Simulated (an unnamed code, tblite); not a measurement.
**FeF3: which spin state is lowest**

Aim: set other spin states of FeF3 against its sextet, on many levels of theory.

Program: unnamed code, Gaussian basis. Level of theory: as each input shows. These are calculated values, not measurements.

Levels to be run: doublet, relaxed (GFN1-xTB, GFN2-xTB, PBE0-D4/def2-TZVP, PBE-D4/def2-TZVP, r2SCAN-D4/def2-TZVP, ωB97X-V/def2-TZVP, ωB97M-V/def2-TZVP, B97M-V/def2-TZVP, r2SCAN0-D4/def2-TZVP, B2PLYP/def2-TZVP, revPBE-D4/def2-TZVP, LC-ωPBE/def2-TZVP, BHLYP-D4/def2-TZVP, BLYP-D4/def2-TZVP, CAM-B3LYP-D4/def2-TZVP, HF/def2-TZVP, PBE-QIDH/def2-TZVP, LDA/def2-TZVP, B3LYP-D4/def2-TZVP, HSE06-D4/def2-TZVP, r2SCANh-D4/def2-TZVP, HF/STO-3G, MP2/def2-TZVP, RPA/def2-TZVP, MP2/def2-QZVPP); quartet, relaxed (GFN1-xTB, GFN2-xTB, PBE0-D4/def2-TZVP, PBE-D4/def2-TZVP, r2SCAN-D4/def2-TZVP, ωB97X-V/def2-TZVP, ωB97M-V/def2-TZVP, B97M-V/def2-TZVP, r2SCAN0-D4/def2-TZVP, B2PLYP/def2-TZVP, revPBE-D4/def2-TZVP, LC-ωPBE/def2-TZVP, BHLYP-D4/def2-TZVP, BLYP-D4/def2-TZVP, CAM-B3LYP-D4/def2-TZVP, HF/def2-TZVP, PBE-QIDH/def2-TZVP, LDA/def2-TZVP, B3LYP-D4/def2-TZVP, HSE06-D4/def2-TZVP, r2SCANh-D4/def2-TZVP, HF/STO-3G, CCSD(T)/def2-TZVPP, MP2/def2-TZVP, RPA/def2-TZVP, MP2/def2-QZVPP); the sextet's energies come from earlier runs.

1 further run of the same task is left out (for a known fault of the program).

## (1) The relaxed structure

The geometry is that of the sextet, from an earlier relaxation (PBE0-D4/def2-TZVP).

4 atoms, charge 0, spin multiplicity 6.

Atoms are counted from 1 here; the program's logs count them from 0.

Bond lengths: Fe1–F2 1.749 Å, Fe1–F3 1.749 Å, Fe1–F4 1.749 Å. Angles: F2–Fe1–F3 120.0°, F2–Fe1–F4 120.0°, F3–Fe1–F4 120.0°.

Formally the metal is d5. No spin-orbit coupling is included.

## (2) Relaxing the doublet

Input file in.yaml:

```yaml
crystal:
  periodic: [false, false, false]
  atoms:
    - {symbol: Fe, position_ang: [0.000019, 0.000027, -0.000119]}
    - {symbol: F, position_ang: [1.748877, -0.026936, 0.023907]}
    - {symbol: F, position_ang: [-0.851156, 1.528141, -0.013619]}
    - {symbol: F, position_ang: [-0.897729, -1.501232, -0.010169]}
basis:
  gaussian: {orbitals: def2-TZVP}
magnetization: {spin_polarized: true, initial_magnetization: 1}
hamiltonian: {xc: pbe0, dispersion: d4}
scf: {lower_state_search: "off"}
output: {orbitals: {seedname: orbitals}}
relax: {f_tol: 0.02, max_steps: 100}
```

On the command line:

```sh
$ dft run in.yaml --threads 2 --pin off --events-out ev --progress --plain --max-ram 4352MiB
```

Output, cut to the lines that bear on the results:

```text
Functional definition: PBE0
  name "PBE0"
  cite "Adamo & Barone, J. Chem. Phys. 110, 6158 (1999) doi:10.1063/1.478522"
  cite "Perdew, Burke & Ernzerhof, Phys. Rev. Lett. 77, 3865 (1996) doi:10.1103/PhysRevLett.77.3865"
  parent pbe
[...]
999 factors; their error is unknown
[...]
mean field -42528.49035634 eV, -1562.8931937493 hartree, gradient 2.9e-6 eV, S^2 2.285462; 0 other end points of the search recorded, 0 dependent functions left out
[...]
reference -42528.49038311 eV, -1562.8931947332 hartree; 27, 26 occupied and 111, 112 virtual orbitals, 999 factors
[...]
relax step   6: F+E_penalty+E_count = -42528.60350443 eV  Δ(F+E_penalty+E_count) = -4.091e-5 eV  max|allowed force component| = 3.258e-3 eV/Å  Δτ_max = 0.0008 Å  (20 SCF iters, accepted)
Total energy: -42528.60353087 eV, -1562.8973528368 hartree
Atom 0 at    -0.000959     0.000119     0.071614 Å, force    -0.000115    -0.000113     0.001240 eV/Å
Atom 1 at     1.710611    -0.026368    -0.000531 Å, force    -0.003258     0.000078    -0.000462 eV/Å
Atom 2 at    -0.832044     1.494384    -0.037229 Å, force     0.001634    -0.002848    -0.000390 eV/Å
Atom 3 at    -0.877597    -1.468135    -0.033854 Å, force     0.001739     0.002883    -0.000388 eV/Å
Dipole moment:    -0.001720     0.000210     0.127906 e Å
Checks for a lower state left out: stability, starts, cluster_reference, orbital_swaps, neighbouring_geometries, increment
```

It took 30 s on 2 threads of Arm Neoverse V2, shared host.

Step by step: (the energy doesn't fall at every step)

```csv
step,energy from step 1 (eV),largest force component (eV/Å)
1,0.0000,0.9872
2,0.0306,0.9901
3,-0.0113,1.0038
4,-0.0373,0.7639
5,-0.0699,0.0290
6,-0.0699,0.0033
```

Distances of close pairs at the start and the end, largest changes first:

```csv
bond,before (Å),after (Å),change (Å)
Fe1–F4,1.749,1.713,-0.036
Fe1–F3,1.749,1.713,-0.036
Fe1–F2,1.749,1.713,-0.036
```

## (3) Doublet, first pass, PBE0-D4/def2-SVP

start.molden holds the orbitals of an earlier run on this state, given as this run's starting guess.

Input file in.yaml:

```yaml
crystal:
  periodic: [false, false, false]
  atoms:
    - {symbol: Fe, position_ang: [-0.000959, 0.000119, 0.071614]}
    - {symbol: F, position_ang: [1.710611, -0.026368, -0.000531]}
    - {symbol: F, position_ang: [-0.832044, 1.494384, -0.037229]}
    - {symbol: F, position_ang: [-0.877597, -1.468135, -0.033854]}
basis:
  gaussian: {orbitals: def2-SVP, initial_orbitals: start.molden}
magnetization: {spin_polarized: true, initial_magnetization: 1}
hamiltonian: {xc: pbe0, dispersion: d4}
output: {orbitals: {seedname: orbitals}}
```

Launched as before.

Output, cut to the lines that bear on the results:

```text
Functional definition: PBE0
  name "PBE0"
  cite "Adamo & Barone, J. Chem. Phys. 110, 6158 (1999) doi:10.1063/1.478522"
  cite "Perdew, Burke & Ernzerhof, Phys. Rev. Lett. 77, 3865 (1996) doi:10.1103/PhysRevLett.77.3865"
  parent pbe
[...]
722 factors; integrals over basis functions are off by at most 4.6e-4 eV
[...]
mean field -42513.37170493 eV, -1562.3375935580 hartree, gradient 6.6e-6 eV, S^2 2.190334; 8 other end points of the search recorded, 0 dependent functions left out
reference -42513.37176158 eV, -1562.3375956399 hartree; 27, 26 occupied and 46, 47 virtual orbitals, 722 factors
Total energy: -42513.41555165 eV, -1562.3392048950 hartree
```

It took 42 s on 2 threads of Arm Neoverse V2, shared host.

Report: HOMO -9.91 eV, LUMO -4.68 eV (over both spins); ⟨S²⟩ 2.190 (pure: 0.75); the next solution that the search met lies 0.057 eV higher. Doubts: spin contamination.

## (4) Doublet, GFN1-xTB

Tight binding, by tblite at 300 K electronic temperature and without a spin-polarisation term:

```python
tblite.interface.Calculator('GFN1-xTB', numbers, positions, charge=0, uhf=1).singlepoint()
```

Energy -498.7289 eV.

## (5) Doublet, GFN2-xTB

Tight binding, by tblite at 300 K electronic temperature and without a spin-polarisation term:

```python
tblite.interface.Calculator('GFN2-xTB', numbers, positions, charge=0, uhf=1).singlepoint()
```

Energy -476.0577 eV.

## (6) Doublet, PBE0-D4/def2-TZVP

Changes to in.yaml since step 3:

```diff
@@ -8,5 +8,6 @@
 basis:
-  gaussian: {orbitals: def2-SVP, initial_orbitals: start.molden}
+  gaussian: {orbitals: def2-TZVP, initial_orbitals: start.molden}
 magnetization: {spin_polarized: true, initial_magnetization: 1}
 hamiltonian: {xc: pbe0, dispersion: d4}
+scf: {omitted_lower_state_checks: [starts]}
 output: {orbitals: {seedname: orbitals}}
```

Same command.

Output, cut to the lines that bear on the results:

```text
Functional definition: PBE0
  name "PBE0"
  cite "Adamo & Barone, J. Chem. Phys. 110, 6158 (1999) doi:10.1063/1.478522"
  cite "Perdew, Burke & Ernzerhof, Phys. Rev. Lett. 77, 3865 (1996) doi:10.1103/PhysRevLett.77.3865"
  parent pbe
[...]
999 factors; their error is unknown
[...]
mean field -42528.55971437 eV, -1562.8957426099 hartree, gradient 4.4e-6 eV, S^2 2.213914; 0 other end points of the search recorded, 0 dependent functions left out
reference -42528.55974081 eV, -1562.8957435817 hartree; 27, 26 occupied and 111, 112 virtual orbitals, 999 factors
Total energy: -42528.60353088 eV, -1562.8973528369 hartree
Checks for a lower state left out: starts
```

Wall time 14 s (2 threads of Arm Neoverse V2, shared host); peak memory 0.57 GiB.

From the report: HOMO -10.22 eV, LUMO -4.88 eV (over both spins); ⟨S²⟩ 2.214 (pure: 0.75). Doubts: spin contamination.

## (7) Doublet, PBE-D4/def2-TZVP

Changes to in.yaml since step 6:

```diff
@@ -10,3 +10,3 @@
 magnetization: {spin_polarized: true, initial_magnetization: 1}
-hamiltonian: {xc: pbe0, dispersion: d4}
+hamiltonian: {xc: pbe, dispersion: d4}
 scf: {omitted_lower_state_checks: [starts]}
```

Launched as before.

Output, cut to the lines that bear on the results:

```text
Functional definition: PBE
  name "PBE"
  cite "Perdew, Burke & Ernzerhof, Phys. Rev. Lett. 77, 3865 (1996) doi:10.1103/PhysRevLett.77.3865"
  parent pbe
[...]
904 factors; their error is unknown
[...]
mean field -42529.34731811 eV, -1562.9246865136 hartree, gradient 5.2e-6 eV, S^2 2.052946; 0 other end points of the search recorded, 0 dependent functions left out
reference -42529.34735507 eV, -1562.9246878718 hartree; 27, 26 occupied and 111, 112 virtual orbitals, 904 factors
Total energy: -42529.39984112 eV, -1562.9266166985 hartree
Checks for a lower state left out: starts
```

Wall time 12 s (2 threads of Arm Neoverse V2, shared host).

HOMO -7.08 eV, LUMO -6.23 eV (over both spins); ⟨S²⟩ 2.053 (pure: 0.75). Doubts: spin contamination.

## (8) Doublet, r2SCAN-D4/def2-TZVP

Changes to in.yaml since step 7:

```diff
@@ -10,3 +10,3 @@
 magnetization: {spin_polarized: true, initial_magnetization: 1}
-hamiltonian: {xc: pbe, dispersion: d4}
+hamiltonian: {xc: r2scan, dispersion: d4}
 scf: {omitted_lower_state_checks: [starts]}
```

Same command.

Output, cut to the lines that bear on the results:

```text
Functional definition: r2SCAN
  name "r2SCAN"
  cite "Furness, Kaplan, Ning, Perdew & Sun, J. Phys. Chem. Lett. 11, 8208 (2020) doi:10.1021/acs.jpclett.0c02405"
  cite "Furness, Kaplan, Ning, Perdew & Sun, J. Phys. Chem. Lett. 11, 9248 (2020) doi:10.1021/acs.jpclett.0c03077"
  parent r2scan
[...]
904 factors; their error is unknown
[...]
mean field -42539.49126004 eV, -1563.2974695038 hartree, gradient 9.7e-6 eV, S^2 2.213006; 0 other end points of the search recorded, 0 dependent functions left out
reference -42539.49127214 eV, -1563.2974699484 hartree; 27, 26 occupied and 111, 112 virtual orbitals, 904 factors
Total energy: -42539.50312634 eV, -1563.2979055821 hartree
Checks for a lower state left out: starts
```

Wall time 19 s (2 threads of Arm Neoverse V2, shared host).

From the report: HOMO -8.09 eV, LUMO -5.83 eV (over both spins); ⟨S²⟩ 2.213 (pure: 0.75). Doubts: spin contamination.

## (9) Doublet, ωB97X-V/def2-TZVP

Changes to in.yaml since step 8:

```diff
@@ -10,3 +10,3 @@
 magnetization: {spin_polarized: true, initial_magnetization: 1}
-hamiltonian: {xc: r2scan, dispersion: d4}
+hamiltonian: {xc: {name: wB97X-V}}
 scf: {omitted_lower_state_checks: [starts]}
```

The command is unchanged.

Output, cut to the lines that bear on the results:

```text
Functional definition: wB97X-V
  name "wB97X-V"
  cite "Mardirossian & Head-Gordon, Phys. Chem. Chem. Phys. 16, 9904 (2014) doi:10.1039/C3CP54374A"
  cite "Becke, J. Chem. Phys. 107, 8554 (1997) doi:10.1063/1.475007"
  cite "Vydrov & Van Voorhis, J. Chem. Phys. 133, 244103 (2010) doi:10.1063/1.3521275"
[...]
      + integral(e_c_pw_opposite_spin*poly(b97_u_opposite, cos0, cos1)) + vv10(b, c)
[...]
959 factors; their error is unknown
157 factors; integrals over basis functions are off by at most 3.9e-5 eV
[...]
mean field -42535.40672843 eV, -1563.1473657355 hartree, gradient 8.8e-6 eV, S^2 2.113940; 0 other end points of the search recorded, 0 dependent functions left out
reference -42535.40672677 eV, -1563.1473656746 hartree; 27, 26 occupied and 111, 112 virtual orbitals, 959 factors
Total energy: -42535.40672677 eV, -1563.1473656746 hartree
Checks for a lower state left out: starts
```

Wall time 46 s (2 threads of Arm Neoverse V2, shared host); peak memory 0.65 GiB.

Report: HOMO -12.76 eV, LUMO -2.61 eV (over both spins); ⟨S²⟩ 2.114 (pure: 0.75). Doubts: spin contamination.

## (10) Doublet, ωB97M-V/def2-TZVP

Changes to in.yaml since step 9:

```diff
@@ -10,3 +10,3 @@
 magnetization: {spin_polarized: true, initial_magnetization: 1}
-hamiltonian: {xc: {name: wB97X-V}}
+hamiltonian: {xc: {name: wB97M-V}}
 scf: {omitted_lower_state_checks: [starts]}
```

The command is unchanged.

Output, cut to the lines that bear on the results:

```text
Functional definition: wB97M-V
  name "wB97M-V"
  cite "Mardirossian & Head-Gordon, J. Chem. Phys. 144, 214110 (2016) doi:10.1063/1.4952647"
  cite "Becke, J. Chem. Phys. 107, 8554 (1997) doi:10.1063/1.475007"
  cite "Vydrov & Van Voorhis, J. Chem. Phys. 133, 244103 (2010) doi:10.1063/1.3521275"
  # Of w^i u^j: cxij and so on, Table III.
[...]
  gx(w, u) = 1 - cx + cx01*u + cx10*w
[...]
959 factors; their error is unknown
157 factors; integrals over basis functions are off by at most 3.9e-5 eV
[...]
mean field -42538.16307895 eV, -1563.2486597489 hartree, gradient 3.1e-6 eV, S^2 2.058836; 0 other end points of the search recorded, 0 dependent functions left out
reference -42538.16312083 eV, -1563.2486612880 hartree; 27, 26 occupied and 111, 112 virtual orbitals, 959 factors
Total energy: -42538.16312083 eV, -1563.2486612880 hartree
Checks for a lower state left out: starts
```

Run time: 61 s. Hardware: 2 threads of Arm Neoverse V2, shared host; peak memory 0.69 GiB.

Report: HOMO -12.79 eV, LUMO -2.65 eV (over both spins); ⟨S²⟩ 2.059 (pure: 0.75). Doubts: spin contamination.

## (11) Doublet, B97M-V/def2-TZVP

Changes to in.yaml since step 10:

```diff
@@ -10,3 +10,3 @@
 magnetization: {spin_polarized: true, initial_magnetization: 1}
-hamiltonian: {xc: {name: wB97M-V}}
+hamiltonian: {xc: {name: B97M-V}}
 scf: {omitted_lower_state_checks: [starts]}
```

Launched as before.

Output, cut to the lines that bear on the results:

```text
Functional definition: B97M-V
  name "B97M-V"
  cite "Mardirossian & Head-Gordon, J. Chem. Phys. 142, 074111 (2015) doi:10.1063/1.4907719"
  cite "Becke, J. Chem. Phys. 107, 8554 (1997) doi:10.1063/1.475007"
  cite "Vydrov & Van Voorhis, J. Chem. Phys. 133, 244103 (2010) doi:10.1063/1.3521275"
  # Of w^i u^j: cxij and so on, Table III.
[...]
  gx(w, u) = cx00 + cx01*u + cx02*u^2 + (cx10 + cx11*u)*w
[...]
      + integral(e_c_pw_mod_opposite_spin*gos(b97_w_opposite, b97_u_opposite)) + vv10(b, c)
[...]
904 factors; their error is unknown
[...]
mean field -42532.25071424 eV, -1563.0313843535 hartree, gradient 5.4e-6 eV, S^2 2.168726; 0 other end points of the search recorded, 0 dependent functions left out
reference -42532.25076474 eV, -1563.0313862093 hartree; 27, 26 occupied and 111, 112 virtual orbitals, 904 factors
Total energy: -42532.25076474 eV, -1563.0313862093 hartree
Checks for a lower state left out: starts
```

Run time: 35 s. Hardware: 2 threads of Arm Neoverse V2, shared host.

Report: HOMO -8.25 eV, LUMO -5.92 eV (over both spins); ⟨S²⟩ 2.169 (pure: 0.75). Doubts: spin contamination.

## (12) Doublet, r2SCAN0-D4/def2-TZVP

Changes to in.yaml since step 11:

```diff
@@ -10,3 +10,3 @@
 magnetization: {spin_polarized: true, initial_magnetization: 1}
-hamiltonian: {xc: {name: B97M-V}}
+hamiltonian: {xc: {name: r2SCAN0}, dispersion: d4}
 scf: {omitted_lower_state_checks: [starts]}
```

The command is unchanged.

Output, cut to the lines that bear on the results:

```text
Functional definition: r2SCAN0
  name "r2SCAN0"
  cite "Bursch, Neugebauer, Ehlert & Grimme, J. Chem. Phys. 156, 134105 (2022) doi:10.1063/5.0086040"
  cite "Furness, Kaplan, Ning, Perdew & Sun, J. Phys. Chem. Lett. 11, 8208 (2020) doi:10.1021/acs.jpclett.0c02405"
  cite "Furness, Kaplan, Ning, Perdew & Sun, J. Phys. Chem. Lett. 11, 9248 (2020) doi:10.1021/acs.jpclett.0c03077"
  parent r2scan
[...]
999 factors; their error is unknown
[...]
mean field -42536.60184677 eV, -1563.1912855245 hartree, gradient 4.5e-6 eV, S^2 2.332288; 0 other end points of the search recorded, 0 dependent functions left out
reference -42536.60185665 eV, -1563.1912858876 hartree; 27, 26 occupied and 111, 112 virtual orbitals, 999 factors
Total energy: -42536.61595019 eV, -1563.1918038156 hartree
Checks for a lower state left out: starts
```

Wall time 27 s (2 threads of Arm Neoverse V2, shared host); peak memory 0.62 GiB.

HOMO -10.91 eV, LUMO -4.65 eV (over both spins); ⟨S²⟩ 2.332 (pure: 0.75). Doubts: spin contamination.

## (13) Doublet, B2PLYP/def2-TZVP

Changes to in.yaml since step 12:

```diff
@@ -10,4 +10,3 @@
 magnetization: {spin_polarized: true, initial_magnetization: 1}
-hamiltonian: {xc: {name: r2SCAN0}, dispersion: d4}
+hamiltonian: {xc: {name: B2PLYP}}
 scf: {omitted_lower_state_checks: [starts]}
-output: {orbitals: {seedname: orbitals}}
```

The command is unchanged.

Output, cut to the lines that bear on the results:

```text
Functional definition: B2PLYP
  name "B2PLYP"
  cite "Grimme, J. Chem. Phys. 124, 034108 (2006) doi:10.1063/1.2148954"
  cite "Becke, Phys. Rev. A 38, 3098 (1988) doi:10.1103/PhysRevA.38.3098"
  cite "Lee, Yang & Parr, Phys. Rev. B 37, 785 (1988) doi:10.1103/PhysRevB.37.785"
[...]
1058 factors; integrals over basis functions are off by at most 5.9e-4 eV
[...]
mean field -42521.28963010 eV, -1562.6285719409 hartree, gradient 8.0e-6 eV, S^2 2.355443; 0 other end points of the search recorded, 0 dependent functions left out
8 core orbitals not correlated: weight in the atoms' cores, before any rotation towards them, 1.000 or more for the frozen orbitals, at most 0.000 for the correlated occupied ones
reference -42521.28975324 eV, -1562.6285764663 hartree; 19, 18 occupied and 111, 112 virtual orbitals, 1058 factors
second order -41.07362498 eV of doubles, -0.00000000 eV of singles
Total energy: -42532.37963199 eV, -1563.0361219932 hartree
Checks for a lower state left out: starts
```

It took 17 s on 2 threads of Arm Neoverse V2, shared host.

⟨S²⟩ 2.355 (pure: 0.75). Doubts: spin contamination.

## (14) Doublet, revPBE-D4/def2-TZVP

Changes to in.yaml since step 13:

```diff
@@ -10,3 +10,4 @@
 magnetization: {spin_polarized: true, initial_magnetization: 1}
-hamiltonian: {xc: {name: B2PLYP}}
+hamiltonian: {xc: {name: revPBE}, dispersion: d4}
 scf: {omitted_lower_state_checks: [starts]}
+output: {orbitals: {seedname: orbitals}}
```

Same command.

Output, cut to the lines that bear on the results:

```text
Functional definition: revPBE
  name "revPBE"
  cite "Zhang & Yang, Phys. Rev. Lett. 80, 890 (1998) doi:10.1103/PhysRevLett.80.890"
  cite "Perdew, Burke & Ernzerhof, Phys. Rev. Lett. 77, 3865 (1996) doi:10.1103/PhysRevLett.77.3865"
[...]
904 factors; their error is unknown
[...]
mean field -42537.76933036 eV, -1563.2341897550 hartree, gradient 7.6e-6 eV, S^2 2.061406; 0 other end points of the search recorded, 0 dependent functions left out
reference -42537.76937656 eV, -1563.2341914528 hartree; 27, 26 occupied and 111, 112 virtual orbitals, 904 factors
Total energy: -42537.92373368 eV, -1563.2398639723 hartree
Checks for a lower state left out: starts
```

It took 12 s on 2 threads of Arm Neoverse V2, shared host.

Report: HOMO -7.01 eV, LUMO -6.09 eV (over both spins); ⟨S²⟩ 2.061 (pure: 0.75). Doubts: spin contamination.

## (15) Doublet, LC-ωPBE/def2-TZVP

Changes to in.yaml since step 14:

```diff
@@ -10,3 +10,3 @@
 magnetization: {spin_polarized: true, initial_magnetization: 1}
-hamiltonian: {xc: {name: revPBE}, dispersion: d4}
+hamiltonian: {xc: {name: LC-wPBE}}
 scf: {omitted_lower_state_checks: [starts]}
```

Same command.

Output, cut to the lines that bear on the results:

```text
Functional definition: LC-wPBE
  name "LC-wPBE"
  cite "Vydrov & Scuseria, J. Chem. Phys. 125, 234109 (2006) doi:10.1063/1.2409292"
  cite "Heyd & Scuseria, J. Chem. Phys. 120, 7274 (2004) doi:10.1063/1.1668634"
  cite "Ernzerhof & Perdew, J. Chem. Phys. 109, 3313 (1998) doi:10.1063/1.476928"
  cite "Perdew, Burke & Ernzerhof, Phys. Rev. Lett. 77, 3865 (1996) doi:10.1103/PhysRevLett.77.3865"
  parent pbe
[...]
904 factors; their error is unknown
216 factors; integrals over basis functions are off by at most 8.7e-5 eV
[...]
mean field -42532.82885091 eV, -1563.0526304842 hartree, gradient 6.2e-6 eV, S^2 2.182540; 0 other end points of the search recorded, 0 dependent functions left out
reference -42532.82885092 eV, -1563.0526304844 hartree; 27, 26 occupied and 111, 112 virtual orbitals, 904 factors
Total energy: -42532.82885092 eV, -1563.0526304844 hartree
Checks for a lower state left out: starts
```

It took 13 s on 2 threads of Arm Neoverse V2, shared host.

Report: HOMO -12.99 eV, LUMO -2.59 eV (over both spins); ⟨S²⟩ 2.183 (pure: 0.75). Doubts: spin contamination.

## (16) Doublet, BHLYP-D4/def2-TZVP

Changes to in.yaml since step 15:

```diff
@@ -10,3 +10,3 @@
 magnetization: {spin_polarized: true, initial_magnetization: 1}
-hamiltonian: {xc: {name: LC-wPBE}}
+hamiltonian: {xc: {name: BHLYP}, dispersion: d4}
 scf: {omitted_lower_state_checks: [starts]}
```

Same command.

Output, cut to the lines that bear on the results:

```text
Functional definition: BHLYP
  name "BHLYP"
  cite "Becke, J. Chem. Phys. 98, 1372 (1993) doi:10.1063/1.464304"
  cite "Becke, Phys. Rev. A 38, 3098 (1988) doi:10.1103/PhysRevA.38.3098"
  cite "Lee, Yang & Parr, Phys. Rev. B 37, 785 (1988) doi:10.1103/PhysRevB.37.785"
[...]
1092 factors; their error is unknown
[...]
mean field -42537.95276312 eV, -1563.2409307846 hartree, gradient 8.3e-6 eV, S^2 2.330349; 0 other end points of the search recorded, 0 dependent functions left out
reference -42537.95289479 eV, -1563.2409356235 hartree; 27, 26 occupied and 111, 112 virtual orbitals, 1092 factors
Total energy: -42538.01946003 eV, -1563.2433818508 hartree
Checks for a lower state left out: starts
```

It took 16 s on 2 threads of Arm Neoverse V2, shared host; peak memory 0.58 GiB.

From the report: HOMO -13.08 eV, LUMO -3.51 eV (over both spins); ⟨S²⟩ 2.330 (pure: 0.75). Doubts: spin contamination.

## (17) Doublet, BLYP-D4/def2-TZVP

Changes to in.yaml since step 16:

```diff
@@ -10,3 +10,3 @@
 magnetization: {spin_polarized: true, initial_magnetization: 1}
-hamiltonian: {xc: {name: BHLYP}, dispersion: d4}
+hamiltonian: {xc: {name: BLYP}, dispersion: d4}
 scf: {omitted_lower_state_checks: [starts]}
```

The command is unchanged.

Output, cut to the lines that bear on the results:

```text
Functional definition: BLYP
  name "BLYP"
  cite "Becke, Phys. Rev. A 38, 3098 (1988) doi:10.1103/PhysRevA.38.3098"
  cite "Lee, Yang & Parr, Phys. Rev. B 37, 785 (1988) doi:10.1103/PhysRevB.37.785"
[...]
904 factors; their error is unknown
[...]
mean field -42544.86751011 eV, -1563.4950430497 hartree, gradient 7.8e-6 eV, S^2 2.027692; 0 other end points of the search recorded, 0 dependent functions left out
reference -42544.86778057 eV, -1563.4950529888 hartree; 27, 26 occupied and 111, 112 virtual orbitals, 904 factors
Total energy: -42544.98434786 eV, -1563.4993367576 hartree
Checks for a lower state left out: starts
```

Wall time 12 s (2 threads of Arm Neoverse V2, shared host).

From the report: HOMO -7.07 eV, LUMO -6.18 eV (over both spins); ⟨S²⟩ 2.028 (pure: 0.75). Doubts: spin contamination.

[end of part 1 of 4]
